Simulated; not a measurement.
With LDA in a plane-wave PAW code, Na in the bcc (W type) structure (Im-3m) relaxes to a = 4.053 Å.

Electronic character: metallic (no gap).

An equation-of-state fit gives a bulk modulus of 9.1 GPa. The relaxed-ion elastic constants in GPa are C11 = 10.2, C12 = 8.6, C44 = 7.0. The elastic constants imply a Debye temperature near 171 K.

Measured, for comparison: a (Å) 4.214 [static lattice; 0 K; as given in Daniel Mejia-Rodriguez, S. B. Trickey, Physical review. B. (2018), arXiv:1807.09216] against 4.053; B₀ (GPa) 7.9 [static lattice; 0 K; as given in Daniel Mejia-Rodriguez, S. B. Trickey, Physical review. B. (2018), arXiv:1807.09216] against 9.1; C11 (GPa) 8.2 [temperature not stated; as given in arXiv:1601.06701] against 10.2. The calculation is for a static lattice.

The cell was relaxed with LDA under the symmetry of its start. As this level gives no gap, shear constants depend on the k-mesh and smearing (Fermi–Dirac, 0.1 eV here).

Potentials: the earlier of the program's two PAW sets. The files were generated under PBE; for other functionals the program regenerates the frozen cores, and for LDA and PBEsol the local potential too.
